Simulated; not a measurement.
Property card for LuPt3

LuPt₃:
```yaml
crystal:
  lattice:
    - [4.05100, 0.00000, 0.00000]
    - [0.00000, 4.05100, 0.00000]
    - [0.00000, 0.00000, 4.05100]
  atoms:
    - { symbol: Pt, position: [0.00000, 0.50000, 0.50000] }
    - { symbol: Pt, position: [0.50000, 0.00000, 0.50000] }
    - { symbol: Pt, position: [0.50000, 0.50000, 0.00000] }
    - { symbol: Lu, position: [0.00000, 0.00000, 0.00000] }
```

Space group Pm-3m (No. 221), Cu3Au type; conventional cell a = b = c = 4.0510 Å, α = β = γ = 90.00°.

Method: r²SCAN (plane waves, PAW). Geometry: relaxed at this level of theory. Other levels are named where they apply.

### Cell and energy

| Property | Value |
|---|---|
| Volume per atom | 16.62 Å³ |
| Density | 18.99 g/cm³ |
| Formation energy from the elements (no fitted shifts) | -1.13 eV/atom |

### Electronic structure

| Property | Value |
|---|---|
| Electronic character | metallic (no gap) |
| Density of states at the Fermi level | 0.75 states/eV per atom (mean over ±0.08 eV) |
| Gap with spin–orbit coupling | none (metallic) |

### Mechanics

| Property | Result |
|---|---|
| Bulk modulus (Birch–Murnaghan fit) | 2010 kbar |
| Pressure derivative B′ | 5.1 |

### Charges

| Item | Value |
|---|---|
| Bader charges | Pt -0.59, Lu +1.76 e |

Measured values beside these (the calculation is for a static lattice, so differences also hold thermal and zero-point effects unless the basis says static lattice):

| quantity | measured | r²SCAN | basis and source |
|---|---|---|---|
| ΔH_f (eV/atom) | -0.92 | -1.13 | room temperature; 298 K; as given in Amanda Wang, Ryan Kingsbury, Matthew McDermott et al., Scientific Reports (2021), doi:10.1038/s41598-021-94550-5 |

The workflow started from an entry of the Crystallography Open Database (COD). Its standing as an ambient phase is unchecked. The r²SCAN relaxation kept the symmetry of its start; whether a distortion lowers the energy is not shown. No spin polarisation was allowed. The references are the lowest solids computed at this level, not always the standard phases. Scalar-relativistic: spin–orbit coupling is off unless named, which matters more the heavier the elements.

Potentials: the later of the program's two PAW sets.
